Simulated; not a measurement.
PBE against other levels and measurement: litharge PbO

Programs: an electronic-structure code.

```csv
property,PBE,LDA,PBEsol,r²SCAN,HSE06,reference,PBE less reference
lattice constant a (Å),4.056,3.944,3.987,3.987,3.980,3.975*,+2.04 %
lattice parameter c (Å),5.616,4.894,5.087,5.335,5.610,5.023*,+11.8 %
bulk modulus (GPa),6.8,24.4,17.0,13.0,–,23.1*,-71 %
cohesive energy (eV/atom),4.13,5.08,4.48,4.08,3.82,3.45 ± 0.03,not scored
"band gap (eV), at the measured cell, all with SOC",1.16,1.12,1.10,1.46,1.81,–,–
formation enthalpy (eV/atom),-1.094,-1.288,-1.112,-1.247,-1.052,-1.137*,+0.043 eV/atom
interlayer binding energy (meV/Å²),3.5,18.9,10.3,8.2,–,–,–
"direct gap at Γ (eV), at the measured cell, all with SOC",2.22,2.17,2.16,2.62,3.06,–,–
```

PBE is well off the measurement for the lattice constant a (+2.04 %); lattice parameter c (+11.8 %); bulk modulus (-71 %).  In between, or not called against an uncorrected reference: formation enthalpy (+0.043 eV/atom). Where no measured value is used, PBE differs from HSE06 by -0.65 eV in the band gap; from r²SCAN by -57 % in the interlayer binding energy; from HSE06 by -0.84 eV in the direct gap at Γ.

A star marks values at room or unstated temperature without corrections; heat and zero-point motion as a rule enlarge cells and lower moduli and gaps.

Called well off clearly beyond 0.120 eV/atom for the formation enthalpy (bounds picked here from the quality of each reference); the lattice constant a is called against an uncorrected reference, since a correction would as a rule widen the miss or is far smaller; the lattice parameter c is called against an uncorrected reference, since a correction would as a rule widen the miss or is far smaller; the bulk modulus is called against an uncorrected reference, since a correction would as a rule widen the miss or is far smaller.

Not scored: cohesive energy (spin–orbit coupling left out).

The references are measured values: lattice constant a room temperature, lattice parameter c room temperature, bulk modulus unstated, cohesive energy derived from tabulated measurements, formation enthalpy room temperature.

Unless a row names a cell, each level is at its own relaxed cell.

Density-functional gaps are differences of (generalised) Kohn–Sham levels.

Caveats: hybrids on metals are sensitive to the k mesh and can open a false gap (HSE06); the cell comes from a level without a dispersion term, which matters for the spacing of layers, chains or molecules (PBE, LDA, PBEsol, r²SCAN, HSE06). The program's density-functional and Hartree–Fock values are scalar-relativistic unless marked +SOC, with PAW data made under PBE.

References as tabulated in Canepa et al. (2012), arXiv:1204.2842; the CRC Handbook; Friedrich et al. (2018), arXiv:1811.08952.
